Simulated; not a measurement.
**AlH3 (triplet): inputs that go wrong at distance Al1–H3 = 2.905 Å**

2 inputs are run for AlH3 (triplet) as typed; the log has to tell whether the result can be used and what must change.

Computed with an electronic-structure code, Gaussian basis. Level: the settings change from run to run.

**1. The geometry**

The geometry derives from a PBE0/def2-TZVP stationary point (not a proven minimum). One bond is set to the value named and the two fragments are kept rigid.

4 atoms, charge 0, spin multiplicity 3.

Atoms are counted from 1 here; the program's logs count them from 0.

Bond lengths: Al1–H2 1.590 Å, Al1–H4 1.843 Å. Angles: H2–Al1–H4 101.8°.

**2. Attempt 1**

The input, in.yaml:

```yaml
crystal:
  periodic: [false, false, false]
  atoms:
    - {symbol: Al, position_ang: [-0.008144, 0.081851, -0.129564]}
    - {symbol: H, position_ang: [-0.008144, -1.364971, -0.787913]}
    - {symbol: H, position_ang: [0.654939, -0.523753, 2.633150]}
    - {symbol: H, position_ang: [-0.428794, -0.302335, 1.623060]}
basis:
  gaussian: {orbitals: def2-mTZVP}
magnetization: {spin_polarized: false, initial_magnetization: 2}
correlation: {active_space: {ras: {orbitals: [7, 2, 22], electrons: 13, max_holes: 2, max_particles: 2}, fixed_orbitals: true}}
output: {forces: true}
```

On the command line:

```bash
> dft run in.yaml --threads 1 --pin off --events-out ev --progress --plain --max-ram 2393MiB
```

What it wrote:

```text
Functional definition: HF
  name "HF"
  cite "Fock, Z. Phys. 61, 126 (1930) doi:10.1007/BF01340294"
  parent pbe
  exchange = exact_x
  correlation = 0
303 factors; integrals over basis functions are off by at most 5.7e-4 eV
mean field evaluation 1: about -6624.5325 eV, gradient 7.3e0 eV
mean field evaluation 2: about -6624.5338 eV, gradient 7.3e0 eV
mean field evaluation 4: about -6625.6375 eV, gradient 1.7e0 eV
mean field evaluation 8: about -6625.7372 eV, gradient 1.9e-3 eV
mean field -6625.73718618 eV, -243.4913505061 hartree, gradient 3.9e-6 eV, S^2 2.000000; 0 other end points of the search recorded, 0 dependent functions left out
reference -6625.73718618 eV, -243.4913505061 hartree; 9, 7 occupied and 22, 24 virtual orbitals, 303 factors
Error: 13 electrons in 31 orbitals form no window around the highest filled level of the reference
```

It took 0.09 s on 1 thread of Arm Neoverse V2, shared host.

Diagnosis: The run stopped with an error. The electron count of the restricted space is wrong. Cure: count the correlated electrons again.

**3. Attempt 2**

The input, in.yaml:

```yaml
crystal:
  periodic: [false, false, false]
  atoms:
    - {symbol: Al, position_ang: [-0.008144, 0.081851, -0.129564]}
    - {symbol: H, position_ang: [-0.008144, -1.364971, -0.787913]}
    - {symbol: H, position_ang: [0.654939, -0.523753, 2.633150]}
    - {symbol: H, position_ang: [-0.428794, -0.302335, 1.623060]}
basis:
  gaussian: {orbitals: cc-pVDZ}
magnetization: {spin_polarized: false, initial_magnetization: 2}
hamiltonian: {pseudopotentials: {relativity: scalar}}
correlation: {method: fic_mrcisd_q, electrons: valence}
```

The command is unchanged.

What it wrote:

```text
Error: this correlation method needs an active space: name one as the reference
```

Wall time 0.03 s (1 thread of Arm Neoverse V2, shared host).

What is wrong: The run was refused. This method needs an active space and has none. Cure: add an active_space block.

**4. Summary**

| attempt | level | ended | cause | time |
| --- | --- | --- | --- | --- |
| 1 | CISD/def2-mTZVP | stopped by an error | the electron count of the restricted space is wrong | 0.09 s |
| 2 | 'fic_mrcisd_q'/cc-pVDZ | refused | this method needs an active space and has none | 0.03 s |

1 stopped by an error, 1 refused.
